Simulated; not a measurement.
**CHAl (singlet): trial inputs and their diagnosis at angle C2–Al1–H3 = 123.4°**

2 inputs are run for CHAl (singlet) as typed; the log has to tell whether the result can be used and what must change.

Method: the settings change from run to run; program: unnamed code, Gaussian basis.

16 further runs of the same task are left out: 1 for a mislabelled method, 2 for a known fault of the program, 11 that didn't finish, 2 set aside as unsound or not needed.

## (1) What is computed

The geometry derives from a PBE0/def2-TZVP stationary point (not a proven minimum). One angle is set to the value named; bond lengths are kept.

3 atoms, charge 0, spin multiplicity 1.

Atoms are counted from 1 here; the program's logs count them from 0.

Bond lengths: Al1–C2 1.924 Å, Al1–H3 1.591 Å. Angles: C2–Al1–H3 123.4°.

## (2) Attempt 1

in.yaml

```yaml
crystal:
  periodic: [false, false, false]
  atoms:
    - {symbol: Al, position_ang: [-0.292827, 0.000000, 0.473237]}
    - {symbol: C, position_ang: [0.619095, 0.000000, -1.220387]}
    - {symbol: H, position_ang: [0.461500, 0.000000, 1.874174]}
basis:
  gaussian: {orbitals: 6-31G}
correlation: {method: sc_nevpt2, electrons: valence, active_space: {window: {electrons: 2, orbitals: 2}}}
magnetization: {spin_polarized: true, initial_magnetization: 0}
```

On the command line:

```
dft run in.yaml --threads 1 --pin off --events-out ev --progress --plain --max-ram 2393MiB
```

The log of the run:

```text
Error: invalid value for `correlation.active_space`: it starts from restricted Hartree–Fock orbitals; set hamiltonian.xc: hf without magnetization.spin_polarized
```

Wall time 0.03 s (1 thread of Arm Neoverse V2, shared host).

What is wrong: The run was refused. An active space is asked on unrestricted orbitals. Fix: drop spin_polarized: true.

## (3) Attempt 2

in.yaml

```yaml
crystal:
  periodic: [false, false, false]
  atoms:
    - {symbol: Al, position_ang: [-0.292827, 0.000000, 0.473237]}
    - {symbol: C, position_ang: [0.619095, 0.000000, -1.220387]}
    - {symbol: H, position_ang: [0.461500, 0.000000, 1.874174]}
basis:
  gaussian: {orbitals: 6-31G}
correlation: {method: fic_mrcisd_q, electrons: outside_noble_gas, active_space: {window: {electrons: 2, orbitals: 2}, states: [{multiplicity: 1, irrep: T2g, weights: [1]}]}}
scf: {lower_state_search: off}
```

The command is unchanged.

The log of the run:

```text
Functional definition: HF
  name "HF"
  cite "Fock, Z. Phys. 61, 126 (1930) doi:10.1007/BF01340294"
  parent pbe
  exchange = exact_x
  correlation = 0
these checks for a lower state are left out or cut short: stability, starts, cluster_reference, orbital_swaps, neighbouring_geometries, increment
the irreps are read with x along [1.000, 0.000, 0.000], y along [0.000, -0.000, -1.000] and z along [0.000, 1.000, -0.000] of the geometry given
514 factors; integrals over basis functions are off by at most 9.3e-8 eV
mean field evaluation 1: about -7619.8450 eV, gradient 1.0e1 eV
mean field evaluation 2: about -7619.8472 eV, gradient 1.0e1 eV
mean field evaluation 4: about -7620.4087 eV, gradient 1.9e0 eV
mean field evaluation 8: about -7620.4296 eV, gradient 2.0e-3 eV
mean field -7620.42958367 eV, -280.0456218872 hartree, gradient 3.1e-6 eV, S^2 0.000000; 0 other end points of the search recorded, 0 dependent functions left out
reference -7620.42958367 eV, -280.0456218872 hartree; 10, 10 occupied and 14, 14 virtual orbitals, 514 factors
Error: the irrep T2g is not accepted for these orbitals, which take A', A'', or 1 to 2
```

Run time: 0.15 s. Hardware: 1 thread of Arm Neoverse V2, shared host.

Diagnosis: The run stopped with an error. The symmetry label isn't in the molecule's group. Cure: name an irrep that the log lists.

## (4) Summary

```csv
attempt,level,ended,cause,time
1,"NEVPT2(2,2)/6-31G",refused,an active space is asked on unrestricted orbitals,0.03 s
2,"MRCISD+Q(2,2)/6-31G",stopped by an error,the symmetry label isn't in the molecule's group,0.15 s
```

1 refused, 1 stopped by an error.
